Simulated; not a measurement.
PbSe (rock salt, space group No. 225), r²SCAN+D4 in a plane-wave PAW code, all energies at zero smearing, with the estimated change up to a 700 eV cutoff added, with one set of potentials and settings (totals compare only within such a set). Cell of 2 atoms (1 Pb, 1 Se): -17400.598 eV.

```tsv
element	reference phase	E (eV/atom)
Pb	Fm-3m, 1 atoms in the cell	-11920.9940
Se	P3_121, 3 atoms in the cell	-5478.2513
```

Formation energy per atom, worked out: (-17400.598 − 1×(-11920.9940) − 1×(-5478.2513))/2 = -0.677 eV/atom (-65 kJ per mol of atoms), at 0 K, without zero-point energy or fitted corrections.

Measured, for comparison: ΔH_f (eV/atom) -0.52 [room temperature; 298 K; as given in Amanda Wang, Ryan Kingsbury, Matthew McDermott et al., Scientific Reports (2021), doi:10.1038/s41598-021-94550-5] against -0.68. The calculation is for a static lattice.

Symmetry was held in the r²SCAN+D4 relaxation; of distortions, only those at the zone centre were tested. The references are the lowest solids computed at this level, not always the standard phases. Spin–orbit coupling is left out wherever it is not named.

Potentials: the later of the program's two PAW sets.
